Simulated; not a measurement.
# AlS (doublet): one geometry, many settings at distance Al1–S2 = 1.832 Å

Aim: run AlS (doublet) at one geometry under a spread of methods and options, and see what each costs and gives.

Method: the settings change from run to run; program: unnamed code, Gaussian basis.

28 further runs of the same task are left out: 2 for a known fault of the program, 25 that didn't finish, 1 set aside as unsound or not needed.

### 1 What is computed

The geometry derives from a PBE0/def2-TZVP stationary point (not a proven minimum). One bond is set to the value named and the two fragments are kept rigid.

2 atoms, charge 0, spin multiplicity 2.

Atoms are counted from 1 here; the program's logs count them from 0.

Bond lengths: Al1–S2 1.832 Å.

### 2 CASSCF(1,10)/6-31G

File in.yaml:

```yaml
crystal:
  periodic: [false, false, false]
  atoms:
    - {symbol: Al, position_ang: [0.000000, 0.000000, 0.000000]}
    - {symbol: S, position_ang: [0.000000, 0.000000, 1.832000]}
basis:
  gaussian: {orbitals: 6-31G}
magnetization: {spin_polarized: false, initial_magnetization: 1}
correlation: {active_space: {window: {electrons: 1, orbitals: 10}}}
```

Command:

```bash
$ dft run in.yaml --threads 1 --pin off --events-out ev --progress --plain --max-ram 2393MiB
```

The log of the run:

```text
Functional definition: HF
  name "HF"
  cite "Fock, Z. Phys. 61, 126 (1930) doi:10.1007/BF01340294"
  parent pbe
  exchange = exact_x
  correlation = 0
281 factors; integrals over basis functions are off by at most 1.0e-4 eV
mean field evaluation 1: about -17395.5719 eV, gradient 1.7e1 eV
mean field evaluation 2: about -17395.5779 eV, gradient 1.7e1 eV
mean field evaluation 4: about -17397.2926 eV, gradient 1.7e0 eV
mean field evaluation 8: about -17397.4109 eV, gradient 1.6e-3 eV
mean field evaluation 16: about -17395.9633 eV, gradient 1.7e-4 eV
mean field evaluation 32: about -17395.9639 eV, gradient 1.4e-1 eV
mean field -17397.41087785 eV, -639.3430573724 hartree, gradient 7.1e-6 eV, S^2 0.750000; 5 other end points of the search recorded, 0 dependent functions left out
reference -17397.41087785 eV, -639.3430573724 hartree; 15, 14 occupied and 11, 12 virtual orbitals, 281 factors
state -17397.41087785 eV, -639.3430573724 hartree
Total energy: -17397.41087785 eV, -639.3430573724 hartree
```

Wall time 0.63 s (1 thread of INTEL XEON PLATINUM 8581C at 2.10GHz, shared host).

From the report: 10 determinants; active occupations 1.00, 0.00, 0.00, 0.00, 0.00, 0.00, 0.00, 0.00, 0.00, 0.00. With so small a space the active step adds no correlation: the energy is the mean field's.

### 3 CCSDT(Q) on ROHF/6-31G

in.yaml: that of step 2 with these lines changed.

```diff
@@ -8,2 +8,3 @@
 magnetization: {spin_polarized: false, initial_magnetization: 1}
-correlation: {active_space: {window: {electrons: 1, orbitals: 10}}}
+correlation: {method: ccsdt_q, electrons: outside_noble_gas}
+scf: {lower_state_search: off}
```

Same command.

The log of the run, cut to the lines that bear on the results:

```text
Functional definition: HF
  name "HF"
  cite "Fock, Z. Phys. 61, 126 (1930) doi:10.1007/BF01340294"
  parent pbe
[...]
504 factors; integrals over basis functions are off by at most 6.4e-8 eV
[...]
mean field -17397.41095961 eV, -639.3430603770 hartree, gradient 7.4e-6 eV, S^2 0.750000; 0 other end points of the search recorded, 0 dependent functions left out
10 core orbitals not correlated: weight in the atoms' cores, before any rotation towards them, 1.000 or more for the frozen orbitals, at most 0.000 for the correlated occupied ones
reference -17397.41095961 eV, -639.3430603770 hartree; 5, 4 occupied and 11, 12 virtual orbitals, 504 factors
second order -2.12610657 eV of doubles, -0.03110571 eV of singles
cycle   1  -2.23258024 eV  change   -7.5e-2 eV  update   1.2e-1
[...]
cycle  18  -2.60174250 eV  change   -4.1e-7 eV  update   4.4e-7
perturbative correction 0.00792804 eV, 0.0002913501 hartree
Total energy: -17400.00477407 eV, -639.4383813001 hartree
Checks for a lower state left out: stability, starts, cluster_reference, orbital_swaps, neighbouring_geometries, increment
```

It took 2.7 s on 1 thread of INTEL XEON PLATINUM 8581C at 2.10GHz, shared host.

From the report: correlation -2.5938 eV; T1 0.036; largest double amplitude 0.07.

### 4 BCCD(T) on UHF/def2-SVP

File in.yaml:

```yaml
crystal:
  periodic: [false, false, false]
  atoms:
    - {symbol: Al, position_ang: [0.000000, 0.000000, 0.000000]}
    - {symbol: S, position_ang: [0.000000, 0.000000, 1.832000]}
basis:
  gaussian: {orbitals: def2-SVP}
magnetization: {spin_polarized: true, initial_magnetization: 1}
correlation: {method: bccd_t, electrons: all, diis_vectors: 12}
accuracy: high
scf: {lower_state_search: light}
```

Same command.

The log of the run, cut to the lines that bear on the results:

```text
Functional definition: HF
  name "HF"
  cite "Fock, Z. Phys. 61, 126 (1930) doi:10.1007/BF01340294"
  parent pbe
[...]
579 factors; integrals over basis functions are off by at most 4.0e-9 eV
[...]
mean field -17394.22919123 eV, -639.2261325457 hartree, gradient 5.1e-8 eV, S^2 0.761709; 5 other end points of the search recorded, 0 dependent functions left out
determinant -17394.22919123 eV, -639.2261325457 hartree, with singles and doubles -17399.50822625 eV, -639.4201335046 hartree
determinant -17392.78170233 eV, -639.1729383099 hartree, with singles and doubles -17397.95243770 eV, -639.3629593297 hartree
reference -17394.22919123 eV, -639.2261325457 hartree; 15, 14 occupied and 21, 22 virtual orbitals, 579 factors
second order -4.85407655 eV of doubles, -0.00000000 eV of singles
cycle   1  -5.25785974 eV  change    2.1e-2 eV  update   1.9e-2
[...]
cycle  21  -5.26123947 eV  change  -2.7e-11 eV  update   1.6e-9
perturbative correction -0.25580737 eV, -0.0094007473 hartree
Total energy: -17399.74623806 eV, -639.4288802772 hartree
```

Wall time 4.2 s (1 thread of INTEL XEON PLATINUM 8581C at 2.10GHz, shared host).

From the report: ⟨S²⟩ of the determinant 0.762 (pure doublet: 0.75); correlation -5.5170 eV; largest double amplitude 0.05.

### 5 CASCI(1,4)/6-31G

File in.yaml:

```yaml
crystal:
  periodic: [false, false, false]
  atoms:
    - {symbol: Al, position_ang: [0.000000, 0.000000, 0.000000]}
    - {symbol: S, position_ang: [0.000000, 0.000000, 1.832000]}
basis:
  gaussian: {orbitals: 6-31G}
magnetization: {spin_polarized: false, initial_magnetization: 1}
correlation: {active_space: {window: {electrons: 1, orbitals: 4}, fixed_orbitals: true}}
scf: {lower_state_search: full}
```

Same command.

The log of the run:

```text
Functional definition: HF
  name "HF"
  cite "Fock, Z. Phys. 61, 126 (1930) doi:10.1007/BF01340294"
  parent pbe
  exchange = exact_x
  correlation = 0
281 factors; integrals over basis functions are off by at most 1.0e-4 eV
mean field evaluation 1: about -17395.5719 eV, gradient 1.7e1 eV
mean field evaluation 2: about -17395.5779 eV, gradient 1.7e1 eV
mean field evaluation 4: about -17397.2926 eV, gradient 1.7e0 eV
mean field evaluation 8: about -17397.4109 eV, gradient 1.6e-3 eV
mean field evaluation 16: about -17395.9633 eV, gradient 1.7e-4 eV
mean field evaluation 32: about -17395.9639 eV, gradient 1.4e-1 eV
mean field evaluation 64: about -17397.3902 eV, gradient 5.5e-1 eV
mean field evaluation 96: about -17394.6321 eV, gradient 1.3e1 eV
mean field -17397.41087785 eV, -639.3430573724 hartree, gradient 7.1e-6 eV, S^2 0.750000; 10 other end points of the search recorded, 0 dependent functions left out
reference -17397.41087785 eV, -639.3430573724 hartree; 15, 14 occupied and 11, 12 virtual orbitals, 281 factors
state -17397.41087785 eV, -639.3430573724 hartree
Total energy: -17397.41087785 eV, -639.3430573724 hartree
```

Run time: 0.36 s. Hardware: 1 thread of INTEL XEON PLATINUM 8581C at 2.10GHz, shared host.

From the report: 2 determinants; active occupations 1.00, 0.00, 0.00, 0.00. With so small a space the active step adds no correlation: the energy is the mean field's.

### 6 CISD/6-31G

File in.yaml:

```yaml
crystal:
  periodic: [false, false, false]
  atoms:
    - {symbol: Al, position_ang: [0.000000, 0.000000, 0.000000]}
    - {symbol: S, position_ang: [0.000000, 0.000000, 1.832000]}
basis:
  gaussian: {orbitals: 6-31G}
magnetization: {spin_polarized: false, initial_magnetization: 1}
correlation: {active_space: {ras: {orbitals: [4, 1, 11], electrons: 9, max_holes: 2, max_particles: 2}, fixed_orbitals: true}}
accuracy: high
```

The command is unchanged.

The log of the run:

```text
Functional definition: HF
  name "HF"
  cite "Fock, Z. Phys. 61, 126 (1930) doi:10.1007/BF01340294"
  parent pbe
  exchange = exact_x
  correlation = 0
520 factors; integrals over basis functions are off by at most 3.0e-9 eV
mean field evaluation 1: about -17395.5733 eV, gradient 1.7e1 eV
mean field evaluation 2: about -17395.5794 eV, gradient 1.7e1 eV
mean field evaluation 4: about -17397.2932 eV, gradient 1.7e0 eV
mean field evaluation 8: about -17397.4110 eV, gradient 1.6e-3 eV
mean field evaluation 16: about -17393.9996 eV, gradient 1.9e1 eV
mean field evaluation 32: about -17395.9634 eV, gradient 2.3e-8 eV
mean field -17397.41095963 eV, -639.3430603777 hartree, gradient 1.8e-8 eV, S^2 0.750000; 6 other end points of the search recorded, 0 dependent functions left out
reference -17397.41095963 eV, -639.3430603777 hartree; 15, 14 occupied and 11, 12 virtual orbitals, 520 factors
state -17399.77033606 eV, -639.4297658622 hartree
Total energy: -17399.77033606 eV, -639.4297658622 hartree
```

Run time: 0.81 s. Hardware: 1 thread of INTEL XEON PLATINUM 8581C at 2.10GHz, shared host.

From the report: 1,454 determinants.

### 7 MRCISD+Q(1,5)/6-31G

File in.yaml:

```yaml
crystal:
  periodic: [false, false, false]
  atoms:
    - {symbol: Al, position_ang: [0.000000, 0.000000, 0.000000]}
    - {symbol: S, position_ang: [0.000000, 0.000000, 1.832000]}
basis:
  gaussian: {orbitals: 6-31G}
magnetization: {spin_polarized: false, initial_magnetization: 1}
correlation: {method: fic_mrcisd_q, electrons: outside_noble_gas, active_space: {window: {electrons: 1, orbitals: 5}, states: [{multiplicity: 2, weights: [0.5, 1, 1, 1]}], root: 0}}
accuracy: high
```

The command is unchanged.

The log of the run, cut to the lines that bear on the results:

```text
Functional definition: HF
  name "HF"
  cite "Fock, Z. Phys. 61, 126 (1930) doi:10.1007/BF01340294"
  parent pbe
[...]
520 factors; integrals over basis functions are off by at most 3.0e-9 eV
[...]
mean field -17397.41095963 eV, -639.3430603777 hartree, gradient 1.8e-8 eV, S^2 0.750000; 6 other end points of the search recorded, 0 dependent functions left out
reference -17397.41095963 eV, -639.3430603777 hartree; 15, 14 occupied and 11, 12 virtual orbitals, 520 factors
state -17397.26498036 eV, -639.3376957385 hartree
state -17392.85697136 eV, -639.1757043957 hartree
state -17392.85697136 eV, -639.1757043957 hartree
state -17389.78326065 eV, -639.0627476105 hartree
contracted CI cycle   1: correlation 0.00000000 eV, 0.0000000000 hartree, residual 9.89e0 eV
contracted CI cycle   2: correlation -2.22360473 eV, -0.0817159667 hartree, residual 2.18e0 eV
contracted CI cycle   3: correlation -2.41336860 eV, -0.0886896603 hartree, residual 9.50e-1 eV
[...]
contracted CI cycle  49: correlation -3.00817818 eV, -0.1105485092 hartree, residual 6.35e-7 eV
contracted CI cycle  50: correlation -3.00817818 eV, -0.1105485092 hartree, residual 3.30e-7 eV
contracted CI cycle  51: correlation -3.00817818 eV, -0.1105485092 hartree, residual 1.04e-7 eV
contracted CI cycle  52: correlation -3.00817818 eV, -0.1105485092 hartree, residual 4.01e-8 eV
contracted CI cycle  53: correlation -3.00817818 eV, -0.1105485092 hartree, residual 3.29e-8 eV
contracted CI cycle  54: correlation -3.00817818 eV, -0.1105485092 hartree, residual 8.68e-7 eV
contracted CI cycle  55: correlation -3.00817818 eV, -0.1105485092 hartree, residual 2.53e-8 eV
contracted CI cycle  56: correlation -3.00817818 eV, -0.1105485092 hartree, residual 1.01e-8 eV
contracted CI cycle  57: correlation -3.00817818 eV, -0.1105485092 hartree, residual 7.50e-9 eV
state -17389.78326065 eV, -639.0627476105 hartree; corrected -17393.47925473 eV, -639.1985728878 hartree
WARN: 1 active orbitals are nearly empty or full. The corrections depend on them more than the energy does, and are more stable in an active space without them
Total energy: -17399.93928930 eV, -639.4359747793 hartree
```

It took 2.9 s on 1 thread of INTEL XEON PLATINUM 8581C at 2.10GHz, shared host.

From the report: 3 determinants; active occupations (of the averaged states) 0.29, 0.29, 0.29, 0.14, 0.00. The report marks this result as in doubt.

### 8 MRCISD+Q(relaxed)(1,3)/STO-3G

File in.yaml:

```yaml
crystal:
  periodic: [false, false, false]
  atoms:
    - {symbol: Al, position_ang: [0.000000, 0.000000, 0.000000]}
    - {symbol: S, position_ang: [0.000000, 0.000000, 1.832000]}
basis:
  gaussian: {orbitals: STO-3G}
magnetization: {spin_polarized: false, initial_magnetization: 1}
correlation: {method: fic_mrcisd_q_relaxed, electrons: outside_noble_gas, active_space: {window: {electrons: 1, orbitals: 3}, states: [{multiplicity: 2, weights: [0.5, 1]}], root: 0}}
```

Launched as before.

The log of the run, cut to the lines that bear on the results:

```text
Functional definition: HF
  name "HF"
  cite "Fock, Z. Phys. 61, 126 (1930) doi:10.1007/BF01340294"
  parent pbe
[...]
294 factors; integrals over basis functions are off by at most 2.8e-8 eV
[...]
mean field -17200.63522389 eV, -632.1116854686 hartree, gradient 9.5e-6 eV, S^2 0.750000; 5 other end points of the search recorded, 0 dependent functions left out
reference -17200.63522389 eV, -632.1116854686 hartree; 15, 14 occupied and 3, 4 virtual orbitals, 294 factors
state -17200.55980778 eV, -632.1089139777 hartree
state -17194.61893704 eV, -631.8905910048 hartree
contracted CI cycle   1: correlation 0.00000000 eV, 0.0000000000 hartree, residual 7.34e0 eV
contracted CI cycle   2: correlation -1.68565445 eV, -0.0619466586 hartree, residual 2.24e0 eV
contracted CI cycle   3: correlation -1.92626142 eV, -0.0707888014 hartree, residual 9.43e-1 eV
contracted CI cycle   4: correlation -1.96598879 eV, -0.0722487555 hartree, residual 3.58e-1 eV
[...]
contracted CI cycle  15: correlation -1.99524111 eV, -0.0733237584 hartree, residual 3.44e-3 eV
contracted CI cycle  16: correlation -1.99523898 eV, -0.0733236801 hartree, residual 8.77e-3 eV
contracted CI cycle  17: correlation -1.99524039 eV, -0.0733237320 hartree, residual 1.84e-3 eV
contracted CI cycle  18: correlation -1.99524052 eV, -0.0733237366 hartree, residual 5.03e-4 eV
contracted CI cycle  19: correlation -1.99524053 eV, -0.0733237372 hartree, residual 3.27e-4 eV
contracted CI cycle  20: correlation -1.99524051 eV, -0.0733237363 hartree, residual 8.80e-4 eV
contracted CI cycle  21: correlation -1.99524053 eV, -0.0733237370 hartree, residual 1.98e-4 eV
contracted CI cycle  22: correlation -1.99524053 eV, -0.0733237370 hartree, residual 7.91e-5 eV
contracted CI cycle  23: correlation -1.99524053 eV, -0.0733237371 hartree, residual 3.95e-5 eV
state -17194.61893704 eV, -631.8905910048 hartree; corrected -17196.91329243 eV, -631.9749070103 hartree
WARN: 1 active orbitals are nearly empty or full. The corrections depend on them more than the energy does, and are more stable in an active space without them
Total energy: -17202.75345765 eV, -632.1895291235 hartree
```

Wall time 0.6 s (1 thread of INTEL XEON PLATINUM 8581C at 2.10GHz, shared host).

From the report: 1 determinant; active occupations (of the averaged states) 0.67, 0.33, 0.00. The report marks this result as in doubt.

### 9 NEVPT2(7,4)/6-31++G**

File in.yaml:

```yaml
crystal:
  periodic: [false, false, false]
  atoms:
    - {symbol: Al, position_ang: [0.000000, 0.000000, 0.000000]}
    - {symbol: S, position_ang: [0.000000, 0.000000, 1.832000]}
basis:
  gaussian: {orbitals: "6-31++G**", point_charges: [{charge: -0.50, position_ang: [3.053, 0.941, -0.246]}]}
magnetization: {spin_polarized: false, initial_magnetization: 1}
correlation: {method: sc_nevpt2, electrons: outside_noble_gas, active_space: {window: {electrons: 7, orbitals: 4}}}
accuracy: high
```

Same command.

The log of the run, cut to the lines that bear on the results:

```text
Functional definition: HF
  name "HF"
  cite "Fock, Z. Phys. 61, 126 (1930) doi:10.1007/BF01340294"
  parent pbe
[...]
727 factors; integrals over basis functions are off by at most 2.9e-9 eV
[...]
mean field -17399.28003157 eV, -639.4117475045 hartree, gradient 6.9e-8 eV, S^2 0.750000; 5 other end points of the search recorded, 0 dependent functions left out
reference -17399.28003157 eV, -639.4117475045 hartree; 15, 14 occupied and 31, 32 virtual orbitals, 727 factors
state -17399.28003157 eV, -639.4117475045 hartree
state -17399.28003157 eV, -639.4117475045 hartree; corrected -17403.04857426 eV, -639.5502388942 hartree
WARN: 3 active orbitals are nearly empty or full. The corrections depend on them more than the energy does, and are more stable in an active space without them
Total energy: -17403.04857426 eV, -639.5502388942 hartree
```

Run time: 1.6 s. Hardware: 1 thread of INTEL XEON PLATINUM 8581C at 2.10GHz, shared host.

From the report: 4 determinants; active occupations 2.00, 2.00, 2.00, 1.00. The report marks this result as in doubt.

### 10 NEVPT4(SD)(5,6)/6-31G

File in.yaml:

```yaml
crystal:
  periodic: [false, false, false]
  atoms:
    - {symbol: Al, position_ang: [0.000000, 0.000000, 0.000000]}
    - {symbol: S, position_ang: [0.000000, 0.000000, 1.832000]}
basis:
  gaussian: {orbitals: 6-31G}
magnetization: {spin_polarized: false, initial_magnetization: 1}
correlation: {method: fic_nevpt4_sd, electrons: outside_noble_gas, active_space: {window: {electrons: 5, orbitals: 6}}}
accuracy: high
```

Same command.

The log of the run:

```text
Functional definition: HF
  name "HF"
  cite "Fock, Z. Phys. 61, 126 (1930) doi:10.1007/BF01340294"
  parent pbe
  exchange = exact_x
  correlation = 0
520 factors; integrals over basis functions are off by at most 3.0e-9 eV
mean field evaluation 1: about -17395.5733 eV, gradient 1.7e1 eV
mean field evaluation 2: about -17395.5794 eV, gradient 1.7e1 eV
mean field evaluation 4: about -17397.2932 eV, gradient 1.7e0 eV
mean field evaluation 8: about -17397.4110 eV, gradient 1.6e-3 eV
mean field evaluation 16: about -17393.9996 eV, gradient 1.9e1 eV
mean field evaluation 32: about -17395.9634 eV, gradient 2.3e-8 eV
mean field -17397.41095963 eV, -639.3430603777 hartree, gradient 1.8e-8 eV, S^2 0.750000; 6 other end points of the search recorded, 0 dependent functions left out
reference -17397.41095963 eV, -639.3430603777 hartree; 15, 14 occupied and 11, 12 virtual orbitals, 520 factors
state -17398.40310684 eV, -639.3795211151 hartree
state -17398.40310684 eV, -639.3795211151 hartree; corrected -17399.89207399 eV, -639.4342396487 hartree
Total energy: -17399.89207399 eV, -639.4342396487 hartree
```

Run time: 3 s. Hardware: 1 thread of INTEL XEON PLATINUM 8581C at 2.10GHz, shared host.

From the report: 300 determinants; active occupations 1.95, 1.95, 1.01, 0.05, 0.03, 0.01.

### 11 The runs in one table

Where basis and cores are those of an earlier FCI/6-31G run (-17400.0088 eV), and the state is the same kind, the miss against it is given. † marks a result that the program doubts.

```tsv
level	correlated	functions	energy (eV)	from FCI (meV)	time
CASSCF(1,10)/6-31G		26	-17397.4109	2597.9	0.63 s
CCSDT(Q) on ROHF/6-31G	outside noble gas	26	-17400.0048	4.0	2.7 s
BCCD(T) on UHF/def2-SVP	all	36	-17399.7462		4.2 s
CASCI(1,4)/6-31G		26	-17397.4109	2597.9	0.36 s
CISD/6-31G	outside noble gas	26	-17399.7703	238.4	0.81 s
MRCISD+Q(1,5)/6-31G (lowest root of an average) †	outside noble gas	26	-17399.9393		2.9 s
MRCISD+Q(relaxed)(1,3)/STO-3G (lowest root of an average) †	outside noble gas	18	-17202.7535		0.6 s
NEVPT2(7,4)/6-31++G** (beside a point charge) †	outside noble gas	46	-17403.0486		1.6 s
NEVPT4(SD)(5,6)/6-31G	outside noble gas	26	-17399.8921	116.7	3 s
```

### 12 Summary of results

```
quantity                           value
    runs                               9
quickest        CASCI(1,4)/6-31G, 0.36 s
 slowest  BCCD(T) on UHF/def2-SVP, 4.2 s
```

In words: Total energies in different bases, with other cores or another treatment of relativity can't be set against each other. BCCD(T) on UHF/def2-SVP took 12 times as long as CASCI(1,4)/6-31G; the jobs differ in more than the method. Among the correlated runs with a miss given, it spans +4 to +238 meV. Hartree-Fock, CASSCF and CASCI lack dynamic correlation by design.

Hardware for the timed runs behind this: one thread of Intel Xeon Platinum 8581C. The machines were shared with other jobs. The program was a development build.
